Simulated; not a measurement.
### Question
Cu (fcc (Cu type), Fm-3m) is relaxed with DFT-PBEsol with PAW potentials. What lattice parameters of the conventional cell result?

### Answer
a = 3.563 Å.

Measured, for comparison: a (Å) 3.595 [static lattice; 0 K; as given in Gábor I. Csonka, John P. Perdew, Adrienn Ruzsinszky et al., Physical Review B (2009), arXiv:0903.4037] against 3.563. The calculation is for a static lattice.

The PBEsol relaxation kept the symmetry of its start. The run is not spin-polarised.

Potentials: the earlier of the program's two PAW sets. The files were generated under PBE; for other functionals the program regenerates the frozen cores, and for LDA and PBEsol the local potential too.
